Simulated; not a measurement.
**AlH₃ (triplet): correlated methods under varied settings at a displaced geometry (v1)**

What do other methods and options give for AlH₃ (triplet) at this geometry, and how long do they take?

Method: the settings change from run to run; program: unnamed code, Gaussian basis.

32 further runs of the same task are left out: 2 for a mislabelled method, 8 for a known fault of the program, 10 that didn't finish, 12 set aside as unsound or not needed.

## 1. What is computed

The geometry is a PBE0/def2-TZVP stationary point (not a proven minimum) with its atoms shifted at random (size 0.040 Å).

4 atoms, charge 0, spin multiplicity 3.

Atoms are counted from 1 here; the program's logs count them from 0.

Bond lengths: Al1–H2 1.609 Å, Al1–H3 1.795 Å, Al1–H4 1.838 Å. Angles: H2–Al1–H3 102.8°, H2–Al1–H4 101.0°, H3–Al1–H4 30.2°.

Geometry (Å):

```xyz
4
charge 0, multiplicity 3
Al    0.0003    0.0742   -0.0926
H    -0.0005   -1.3888   -0.7621
H     0.4681   -0.2669    1.6062
H    -0.4760   -0.3297    1.6360
```

## 2. BCCD on UHF/STO-3G

Input file in.yaml:

```yaml
crystal:
  periodic: [false, false, false]
  atoms:
    - {symbol: Al, position_ang: [0.000314, 0.074165, -0.092647]}
    - {symbol: H, position_ang: [-0.000519, -1.388800, -0.762149]}
    - {symbol: H, position_ang: [0.468095, -0.266854, 1.606210]}
    - {symbol: H, position_ang: [-0.475982, -0.329668, 1.636013]}
basis:
  gaussian: {orbitals: STO-3G}
magnetization: {spin_polarized: true, initial_magnetization: 2}
correlation: {method: bccd, electrons: outside_noble_gas}
output: {forces: true}
```

Started as:

```sh
dft run in.yaml --threads 1 --pin off --events-out ev --progress --plain --max-ram 2393MiB
```

Log:

```text
Functional definition: HF
  name "HF"
  cite "Fock, Z. Phys. 61, 126 (1930) doi:10.1007/BF01340294"
  parent pbe
  exchange = exact_x
  correlation = 0
129 factors; integrals over basis functions are off by at most 5.0e-5 eV
mean field evaluation 1: about -6542.7370 eV, gradient 7.5e0 eV
mean field evaluation 2: about -6542.7681 eV, gradient 7.4e0 eV
mean field evaluation 4: about -6543.8610 eV, gradient 1.7e0 eV
mean field evaluation 8: about -6543.9727 eV, gradient 4.1e-4 eV
mean field evaluation 16: about -6543.8486 eV, gradient 1.7e0 eV
mean field -6543.97134548 eV, -240.4865112833 hartree, gradient 1.5e-6 eV, S^2 2.001948; 0 other end points of the search recorded, 0 dependent functions left out
5 core orbitals not correlated: weight in the atoms' cores, before any rotation towards them, 1.000 or more for the frozen orbitals, at most 0.000 for the correlated occupied ones
reference -6543.97134548 eV, -240.4865112833 hartree; 4, 2 occupied and 3, 5 virtual orbitals, 129 factors
second order -0.87250438 eV of doubles, -0.00000000 eV of singles
cycle   1  -1.19994328 eV  change   -3.3e-1 eV  update   5.5e-2
cycle   2  -1.42275971 eV  change   -2.2e-1 eV  update   2.5e-2
cycle   3  -1.42648764 eV  change   -3.7e-3 eV  update   5.7e-3
cycle   4  -1.43133618 eV  change   -4.8e-3 eV  update   2.2e-3
cycle   5  -1.42886281 eV  change    2.5e-3 eV  update   6.4e-4
cycle   6  -1.42942275 eV  change   -5.6e-4 eV  update   2.0e-4
cycle   7  -1.42950357 eV  change   -8.1e-5 eV  update   6.0e-5
cycle   8  -1.42942841 eV  change    7.5e-5 eV  update   2.0e-5
cycle   9  -1.42945085 eV  change   -2.2e-5 eV  update   6.3e-6
cycle  10  -1.42944804 eV  change    2.8e-6 eV  update   2.8e-6
cycle  11  -1.42944790 eV  change    1.4e-7 eV  update   1.0e-6
the calculation of the forces begins
Total energy: -6545.40079339 eV, -240.5390425249 hartree
Atom 0 at     0.000314     0.074165    -0.092647 Å, force    -0.095039    -1.559170     0.233356 eV/Å
Atom 1 at    -0.000519    -1.388800    -0.762149 Å, force     0.054178     1.425497     0.743925 eV/Å
Atom 2 at     0.468095    -0.266854     1.606210 Å, force    -0.126138    -0.041129    -0.452019 eV/Å
Atom 3 at    -0.475982    -0.329668     1.636013 Å, force     0.166999     0.174802    -0.525262 eV/Å
Dipole moment:     0.003414     0.332495     0.139111 e Å
```

Wall time 0.15 s (1 thread of Intel Xeon 6975P-C, shared host).

From the report: ⟨S²⟩ of the determinant 2.002 (pure triplet: 2.00); correlation -1.4294 eV; largest double amplitude 0.07.

## 3. BCCD on ROHF/cc-pVDZ

Changes to in.yaml since step 2:

```diff
@@ -8,5 +8,5 @@
 basis:
-  gaussian: {orbitals: STO-3G}
-magnetization: {spin_polarized: true, initial_magnetization: 2}
+  gaussian: {orbitals: cc-pVDZ}
+magnetization: {spin_polarized: false, initial_magnetization: 2}
+hamiltonian: {pseudopotentials: {relativity: scalar}}
 correlation: {method: bccd, electrons: outside_noble_gas}
-output: {forces: true}
```

The command is unchanged.

Log:

```text
Functional definition: HF
  name "HF"
  cite "Fock, Z. Phys. 61, 126 (1930) doi:10.1007/BF01340294"
  parent pbe
  exchange = exact_x
  correlation = 0
310 factors; integrals over basis functions are off by at most 1.0e-3 eV
mean field evaluation 1: about -6636.7296 eV, gradient 8.0e0 eV
mean field evaluation 2: about -6636.7322 eV, gradient 8.0e0 eV
mean field evaluation 4: about -6637.5633 eV, gradient 6.5e-1 eV
mean field evaluation 8: about -6637.5737 eV, gradient 2.8e-3 eV
mean field -6637.57367473 eV, -243.9263334372 hartree, gradient 4.6e-6 eV, S^2 2.000000; 0 other end points of the search recorded, 0 dependent functions left out
mean field evaluation 16: about -6636.7047 eV, gradient 6.9e0 eV
5 core orbitals not correlated: weight in the atoms' cores, before any rotation towards them, 1.000 or more for the frozen orbitals, at most 0.000 for the correlated occupied ones
reference -6637.57367473 eV, -243.9263334372 hartree; 4, 2 occupied and 24, 26 virtual orbitals, 310 factors
second order -1.94019310 eV of doubles, -0.02021976 eV of singles
cycle   1  -2.39748585 eV  change   -4.4e-1 eV  update   5.4e-2
cycle   2  -2.57106240 eV  change   -1.7e-1 eV  update   2.2e-2
cycle   3  -2.57741724 eV  change   -6.4e-3 eV  update   8.1e-3
cycle   4  -2.57759531 eV  change   -1.8e-4 eV  update   3.1e-3
cycle   5  -2.57671485 eV  change    8.8e-4 eV  update   1.3e-3
cycle   6  -2.57673183 eV  change   -1.7e-5 eV  update   4.6e-4
cycle   7  -2.57691732 eV  change   -1.9e-4 eV  update   1.4e-4
cycle   8  -2.57687189 eV  change    4.5e-5 eV  update   4.7e-5
cycle   9  -2.57685301 eV  change    1.9e-5 eV  update   1.7e-5
cycle  10  -2.57686214 eV  change   -9.1e-6 eV  update   5.8e-6
cycle  11  -2.57686318 eV  change   -1.0e-6 eV  update   2.1e-6
Total energy: -6640.15053791 eV, -244.0210314125 hartree
Relativity: scalar
```

Run time: 0.27 s. Hardware: 1 thread of Intel Xeon 6975P-C, shared host.

From the report: correlation -2.5769 eV; largest double amplitude 0.04.

## 4. CASSCF(2,7)/cc-pVDZ

Changes to in.yaml since step 3:

```diff
@@ -8,5 +8,5 @@
 basis:
-  gaussian: {orbitals: cc-pVDZ}
+  gaussian: {orbitals: cc-pVDZ, point_charges: [{charge: 0.50, position_ang: [4.668, -0.583, -0.584]}]}
 magnetization: {spin_polarized: false, initial_magnetization: 2}
-hamiltonian: {pseudopotentials: {relativity: scalar}}
-correlation: {method: bccd, electrons: outside_noble_gas}
+correlation: {active_space: {window: {electrons: 2, orbitals: 7}}}
+scf: {lower_state_search: light}
```

Launched as before.

Log:

```text
Functional definition: HF
  name "HF"
  cite "Fock, Z. Phys. 61, 126 (1930) doi:10.1007/BF01340294"
  parent pbe
  exchange = exact_x
  correlation = 0
310 factors; integrals over basis functions are off by at most 1.0e-3 eV
mean field evaluation 1: about -6626.0379 eV, gradient 8.1e0 eV
mean field evaluation 2: about -6626.0405 eV, gradient 8.1e0 eV
mean field evaluation 4: about -6626.8781 eV, gradient 6.8e-1 eV
mean field evaluation 8: about -6626.8894 eV, gradient 2.8e-3 eV
mean field -6626.88941754 eV, -243.5336942277 hartree, gradient 3.3e-6 eV, S^2 2.000000; 0 other end points of the search recorded, 0 dependent functions left out
reference -6626.88941754 eV, -243.5336942277 hartree; 9, 7 occupied and 24, 26 virtual orbitals, 310 factors
state -6627.02954198 eV, -243.5388437059 hartree
Total energy: -6627.02954198 eV, -243.5388437059 hartree
```

It took 0.45 s on 1 thread of Intel Xeon 6975P-C, shared host.

From the report: 49 determinants; active occupations 0.99, 0.99, 0.01, 0.01, 0.00, 0.00, 0.00.

## 5. NEVPT4(SD)(4,5)/6-31G*

Input file in.yaml:

```yaml
crystal:
  periodic: [false, false, false]
  atoms:
    - {symbol: Al, position_ang: [0.000314, 0.074165, -0.092647]}
    - {symbol: H, position_ang: [-0.000519, -1.388800, -0.762149]}
    - {symbol: H, position_ang: [0.468095, -0.266854, 1.606210]}
    - {symbol: H, position_ang: [-0.475982, -0.329668, 1.636013]}
basis:
  gaussian: {orbitals: "6-31G*"}
magnetization: {spin_polarized: false, initial_magnetization: 2}
correlation: {method: fic_nevpt4_sd, electrons: outside_noble_gas, active_space: {window: {electrons: 4, orbitals: 5}}}
accuracy: high
```

The command is unchanged.

Log:

```text
Functional definition: HF
  name "HF"
  cite "Fock, Z. Phys. 61, 126 (1930) doi:10.1007/BF01340294"
  parent pbe
  exchange = exact_x
  correlation = 0
472 factors; integrals over basis functions are off by at most 5.3e-9 eV
mean field evaluation 1: about -6625.4001 eV, gradient 7.8e0 eV
mean field evaluation 2: about -6625.4032 eV, gradient 7.8e0 eV
mean field evaluation 4: about -6626.1737 eV, gradient 6.4e-1 eV
mean field evaluation 8: about -6626.1829 eV, gradient 2.3e-3 eV
mean field -6626.18286409 eV, -243.5077288674 hartree, gradient 1.7e-8 eV, S^2 2.000000; 0 other end points of the search recorded, 0 dependent functions left out
reference -6626.18286409 eV, -243.5077288674 hartree; 9, 7 occupied and 16, 18 virtual orbitals, 472 factors
state -6626.92291068 eV, -243.5349250778 hartree
state -6626.92291068 eV, -243.5349250778 hartree; corrected -6628.08784433 eV, -243.5777355997 hartree
Total energy: -6628.08784433 eV, -243.5777355997 hartree
```

Wall time 0.42 s (1 thread of Intel Xeon 6975P-C, shared host).

From the report: 100 determinants; active occupations 1.97, 1.00, 1.00, 0.03, 0.01.

## 6. CCSD(T) on ROHF/cc-pVDZ

Changes to in.yaml since step 5:

```diff
@@ -8,5 +8,6 @@
 basis:
-  gaussian: {orbitals: "6-31G*"}
+  gaussian: {orbitals: cc-pVDZ}
 magnetization: {spin_polarized: false, initial_magnetization: 2}
-correlation: {method: fic_nevpt4_sd, electrons: outside_noble_gas, active_space: {window: {electrons: 4, orbitals: 5}}}
+correlation: {method: ccsd_t, electrons: outside_noble_gas}
 accuracy: high
+scf: {omitted_lower_state_checks: [cluster_reference]}
```

The command is unchanged.

Log:

```text
Functional definition: HF
  name "HF"
  cite "Fock, Z. Phys. 61, 126 (1930) doi:10.1007/BF01340294"
  parent pbe
  exchange = exact_x
  correlation = 0
these checks for a lower state are left out or cut short: cluster_reference
696 factors; integrals over basis functions are off by at most 3.1e-9 eV
mean field evaluation 1: about -6625.9922 eV, gradient 8.0e0 eV
mean field evaluation 2: about -6625.9948 eV, gradient 8.0e0 eV
mean field evaluation 4: about -6626.8265 eV, gradient 6.5e-1 eV
mean field evaluation 8: about -6626.8375 eV, gradient 2.5e-3 eV
mean field -6626.83751086 eV, -243.5317866922 hartree, gradient 2.5e-8 eV, S^2 2.000000; 0 other end points of the search recorded, 0 dependent functions left out
5 core orbitals not correlated: weight in the atoms' cores, before any rotation towards them, 1.000 or more for the frozen orbitals, at most 0.000 for the correlated occupied ones
reference -6626.83751086 eV, -243.5317866922 hartree; 4, 2 occupied and 24, 26 virtual orbitals, 696 factors
second order -1.93878472 eV of doubles, -0.02011481 eV of singles
cycle   1  -2.38853280 eV  change   -4.3e-1 eV  update   5.4e-2
cycle   2  -2.56506845 eV  change   -1.8e-1 eV  update   2.2e-2
cycle   3  -2.57421368 eV  change   -9.1e-3 eV  update   7.8e-3
cycle   4  -2.57574661 eV  change   -1.5e-3 eV  update   2.8e-3
cycle   5  -2.57525131 eV  change    5.0e-4 eV  update   1.1e-3
cycle   6  -2.57538161 eV  change   -1.3e-4 eV  update   3.9e-4
cycle   7  -2.57556262 eV  change   -1.8e-4 eV  update   1.2e-4
cycle   8  -2.57552071 eV  change    4.2e-5 eV  update   4.2e-5
cycle   9  -2.57550745 eV  change    1.3e-5 eV  update   1.7e-5
cycle  10  -2.57551467 eV  change   -7.2e-6 eV  update   5.4e-6
cycle  11  -2.57551610 eV  change   -1.4e-6 eV  update   1.7e-6
cycle  12  -2.57551520 eV  change    9.0e-7 eV  update   5.8e-7
cycle  13  -2.57551495 eV  change    2.5e-7 eV  update   2.0e-7
cycle  14  -2.57551508 eV  change   -1.4e-7 eV  update   8.7e-8
cycle  15  -2.57551516 eV  change   -7.2e-8 eV  update   3.8e-8
cycle  16  -2.57551516 eV  change   -6.1e-9 eV  update   2.1e-8
cycle  17  -2.57551503 eV  change    1.3e-7 eV  update   6.4e-8
cycle  18  -2.57551498 eV  change    4.7e-8 eV  update   2.2e-8
cycle  19  -2.57551498 eV  change    5.3e-9 eV  update   6.6e-9
cycle  20  -2.57551497 eV  change    1.1e-9 eV  update   2.3e-9
cycle  21  -2.57551497 eV  change   8.8e-10 eV  update  8.6e-10
cycle  22  -2.57551497 eV  change   2.1e-10 eV  update  3.0e-10
perturbative correction -0.04875321 eV, -0.0017916473 hartree
Total energy: -6629.46177904 eV, -243.6282267691 hartree
Checks for a lower state left out: cluster_reference
```

It took 0.51 s on 1 thread of Intel Xeon 6975P-C, shared host.

From the report: correlation -2.6243 eV; T1 0.020; largest double amplitude 0.04.

## 7. CCSD(T) on ROHF/cc-pVDZ

Changes to in.yaml since step 6:

```diff
@@ -8,6 +8,6 @@
 basis:
-  gaussian: {orbitals: cc-pVDZ}
+  gaussian: {orbitals: cc-pVDZ, point_charges: [{charge: -0.50, position_ang: [5.049, -0.075, 0.578]}]}
 magnetization: {spin_polarized: false, initial_magnetization: 2}
 correlation: {method: ccsd_t, electrons: outside_noble_gas}
-accuracy: high
-scf: {omitted_lower_state_checks: [cluster_reference]}
+scf: {lower_state_search: full}
+output: {forces: true}
```

The command is unchanged.

Log:

```text
Functional definition: HF
  name "HF"
  cite "Fock, Z. Phys. 61, 126 (1930) doi:10.1007/BF01340294"
  parent pbe
  exchange = exact_x
  correlation = 0
310 factors; integrals over basis functions are off by at most 1.0e-3 eV
mean field evaluation 1: about -6625.9909 eV, gradient 8.0e0 eV
mean field evaluation 2: about -6625.9936 eV, gradient 8.0e0 eV
mean field evaluation 4: about -6626.8300 eV, gradient 6.5e-1 eV
mean field evaluation 8: about -6626.8402 eV, gradient 2.8e-3 eV
mean field evaluation 16: about -6607.1879 eV, gradient 2.5e1 eV
mean field evaluation 32: about -6625.2221 eV, gradient 1.2e1 eV
mean field evaluation 64: about -6623.3728 eV, gradient 1.1e0 eV
mean field -6626.84016510 eV, -243.5318842339 hartree, gradient 4.8e-6 eV, S^2 2.000000; 5 other end points of the search recorded, 0 dependent functions left out
determinant -6626.84016510 eV, -243.5318842339 hartree, with singles and doubles -6629.41371891 eV, -243.6264605921 hartree
determinant -6623.38537246 eV, -243.4049229461 hartree, with singles and doubles -6625.93350123 eV, -243.4985649512 hartree
5 core orbitals not correlated: weight in the atoms' cores, before any rotation towards them, 1.000 or more for the frozen orbitals, at most 0.000 for the correlated occupied ones
reference -6626.84016510 eV, -243.5318842339 hartree; 4, 2 occupied and 24, 26 virtual orbitals, 310 factors
second order -1.93786942 eV of doubles, -0.02035092 eV of singles
cycle   1  -2.57369402 eV  change   -1.4e-4 eV  update   3.9e-4
cycle   2  -2.57379473 eV  change   -1.0e-4 eV  update   2.4e-4
cycle   3  -2.57380155 eV  change   -6.8e-6 eV  update   9.8e-5
cycle   4  -2.57377565 eV  change    2.6e-5 eV  update   4.3e-5
cycle   5  -2.57380181 eV  change   -2.6e-5 eV  update   1.1e-5
cycle   6  -2.57381535 eV  change   -1.4e-5 eV  update   3.0e-6
cycle   7  -2.57381770 eV  change   -2.4e-6 eV  update   9.3e-7
perturbative correction -0.04865178 eV, -0.0017879200 hartree
the calculation of the forces begins
Total energy: -6629.46263458 eV, -243.6282582098 hartree
Atom 0 at     0.000314     0.074165    -0.092647 Å, force    -0.065700    -0.254993    -0.074047 eV/Å
Atom 1 at    -0.000519    -1.388800    -0.762149 Å, force    -0.003781     0.198072     0.016327 eV/Å
Atom 2 at     0.468095    -0.266854     1.606210 Å, force    -0.928354    -0.080415     0.150466 eV/Å
Atom 3 at    -0.475982    -0.329668     1.636013 Å, force     1.001342     0.133452    -0.099890 eV/Å
Dipole moment:     0.114362     0.116154     0.166579 e Å
```

Run time: 0.75 s. Hardware: 1 thread of Intel Xeon 6975P-C, shared host.

From the report: correlation -2.6225 eV; T1 0.019; largest double amplitude 0.04.

## 8. NEVPT4(SD)(6,5)/cc-pVDZ

Input file in.yaml:

```yaml
crystal:
  periodic: [false, false, false]
  atoms:
    - {symbol: Al, position_ang: [0.000314, 0.074165, -0.092647]}
    - {symbol: H, position_ang: [-0.000519, -1.388800, -0.762149]}
    - {symbol: H, position_ang: [0.468095, -0.266854, 1.606210]}
    - {symbol: H, position_ang: [-0.475982, -0.329668, 1.636013]}
basis:
  gaussian: {orbitals: cc-pVDZ}
magnetization: {spin_polarized: false, initial_magnetization: 2}
correlation: {method: fic_nevpt4_sd, electrons: valence, active_space: {window: {electrons: 6, orbitals: 5}}}
```

Same command.

Log:

```text
Functional definition: HF
  name "HF"
  cite "Fock, Z. Phys. 61, 126 (1930) doi:10.1007/BF01340294"
  parent pbe
  exchange = exact_x
  correlation = 0
310 factors; integrals over basis functions are off by at most 1.0e-3 eV
mean field evaluation 1: about -6625.9921 eV, gradient 8.0e0 eV
mean field evaluation 2: about -6625.9947 eV, gradient 8.0e0 eV
mean field evaluation 4: about -6626.8271 eV, gradient 6.5e-1 eV
mean field evaluation 8: about -6626.8375 eV, gradient 2.8e-3 eV
mean field -6626.83746449 eV, -243.5317849884 hartree, gradient 4.6e-6 eV, S^2 2.000000; 0 other end points of the search recorded, 0 dependent functions left out
reference -6626.83746449 eV, -243.5317849884 hartree; 9, 7 occupied and 24, 26 virtual orbitals, 310 factors
state -6627.33517509 eV, -243.5500755155 hartree
state -6627.33517509 eV, -243.5500755155 hartree; corrected -6629.31201777 eV, -243.6227231438 hartree
Total energy: -6629.31201777 eV, -243.6227231438 hartree
```

Wall time 0.3 s (1 thread of Intel Xeon 6975P-C, shared host).

From the report: 100 determinants; active occupations 2.00, 1.97, 1.00, 1.00, 0.02.

## 9. NEVPT2(2,9)/cc-pVDZ

Changes to in.yaml since step 8:

```diff
@@ -10,2 +10,2 @@
 magnetization: {spin_polarized: false, initial_magnetization: 2}
-correlation: {method: fic_nevpt4_sd, electrons: valence, active_space: {window: {electrons: 6, orbitals: 5}}}
+correlation: {method: sc_nevpt2, electrons: valence, active_space: {window: {electrons: 2, orbitals: 9}}}
```

Launched as before.

Log:

```text
Functional definition: HF
  name "HF"
  cite "Fock, Z. Phys. 61, 126 (1930) doi:10.1007/BF01340294"
  parent pbe
  exchange = exact_x
  correlation = 0
310 factors; integrals over basis functions are off by at most 1.0e-3 eV
mean field evaluation 1: about -6625.9921 eV, gradient 8.0e0 eV
mean field evaluation 2: about -6625.9947 eV, gradient 8.0e0 eV
mean field evaluation 4: about -6626.8271 eV, gradient 6.5e-1 eV
mean field evaluation 8: about -6626.8375 eV, gradient 2.8e-3 eV
mean field -6626.83746449 eV, -243.5317849884 hartree, gradient 4.6e-6 eV, S^2 2.000000; 0 other end points of the search recorded, 0 dependent functions left out
reference -6626.83746449 eV, -243.5317849884 hartree; 9, 7 occupied and 24, 26 virtual orbitals, 310 factors
state -6626.99143147 eV, -243.5374431703 hartree
state -6626.99143147 eV, -243.5374431703 hartree; corrected -6628.85040428 eV, -243.6057591610 hartree
WARN: 1 active orbitals are nearly empty or full. The corrections depend on them more than the energy does, and are more stable in an active space without them
Total energy: -6628.85040428 eV, -243.6057591610 hartree
```

Wall time 0.87 s (1 thread of Intel Xeon 6975P-C, shared host).

From the report: 81 determinants; active occupations 0.99, 0.99, 0.01, 0.01, 0.00, 0.00, 0.00, 0.00, 0.00. The report marks this result as in doubt.

## 10. CASSCF(2,6)/cc-pVDZ

Changes to in.yaml since step 9:

```diff
@@ -10,2 +10,4 @@
 magnetization: {spin_polarized: false, initial_magnetization: 2}
-correlation: {method: sc_nevpt2, electrons: valence, active_space: {window: {electrons: 2, orbitals: 9}}}
+correlation: {active_space: {window: {electrons: 2, orbitals: 6}, states: [{multiplicity: 3, weights: [0.5, 1, 1, 1]}]}}
+accuracy: high
+scf: {lower_state_search: full}
```

Same command.

Log:

```text
Functional definition: HF
  name "HF"
  cite "Fock, Z. Phys. 61, 126 (1930) doi:10.1007/BF01340294"
  parent pbe
  exchange = exact_x
  correlation = 0
696 factors; integrals over basis functions are off by at most 3.1e-9 eV
mean field evaluation 1: about -6625.9922 eV, gradient 8.0e0 eV
mean field evaluation 2: about -6625.9948 eV, gradient 8.0e0 eV
mean field evaluation 4: about -6626.8265 eV, gradient 6.5e-1 eV
mean field evaluation 8: about -6626.8375 eV, gradient 2.5e-3 eV
mean field evaluation 16: about -6609.9285 eV, gradient 2.5e1 eV
mean field evaluation 32: about -6626.6583 eV, gradient 3.2e0 eV
mean field evaluation 64: about -6626.8375 eV, gradient 1.0e-8 eV
mean field -6626.83751086 eV, -243.5317866922 hartree, gradient 2.5e-8 eV, S^2 2.000000; 4 other end points of the search recorded, 0 dependent functions left out
reference -6626.83751086 eV, -243.5317866922 hartree; 9, 7 occupied and 24, 26 virtual orbitals, 696 factors
state -6626.86301028 eV, -243.5327237786 hartree
state -6623.23579811 eV, -243.3994261900 hartree
state -6622.47076025 eV, -243.3713115673 hartree
state -6621.61422334 eV, -243.3398344163 hartree
Total energy: -6623.07208195 eV, -243.3934097323 hartree
```

Run time: 0.54 s. Hardware: 1 thread of Intel Xeon 6975P-C, shared host.

From the report: 36 determinants; active occupations (of the averaged states) 0.97, 0.31, 0.28, 0.26, 0.17, 0.00.

## 11. All runs side by side


```csv
level,correlated,functions,energy (eV),from FCI (meV),time
BCCD on UHF/STO-3G,outside noble gas,12,-6545.4008,,0.15 s
BCCD on ROHF/cc-pVDZ (relativity set),outside noble gas,33,-6640.1505,,0.27 s
"CASSCF(2,7)/cc-pVDZ (beside a point charge)",,33,-6627.0295,,0.45 s
"NEVPT4(SD)(4,5)/6-31G*",outside noble gas,25,-6628.0878,,0.42 s
CCSD(T) on ROHF/cc-pVDZ,outside noble gas,33,-6629.4618,18.1,0.51 s
CCSD(T) on ROHF/cc-pVDZ (beside a point charge),outside noble gas,33,-6629.4626,,0.75 s
"NEVPT4(SD)(6,5)/cc-pVDZ",valence,33,-6629.3120,,0.3 s
"NEVPT2(2,9)/cc-pVDZ †",valence,33,-6628.8504,,0.87 s
"CASSCF(2,6)/cc-pVDZ (mean of several states)",,33,-6623.0721,,0.54 s
```

## 12. Outcome

```
quantity                          value
    runs                              9
quickest     BCCD on UHF/STO-3G, 0.15 s
 slowest  NEVPT2(2,9)/cc-pVDZ †, 0.87 s
```

**Reading.** Total energies in different bases, with other cores or another treatment of relativity can't be set against each other. NEVPT2(2,9)/cc-pVDZ † took 6 times as long as BCCD on UHF/STO-3G; the jobs differ in more than the method.
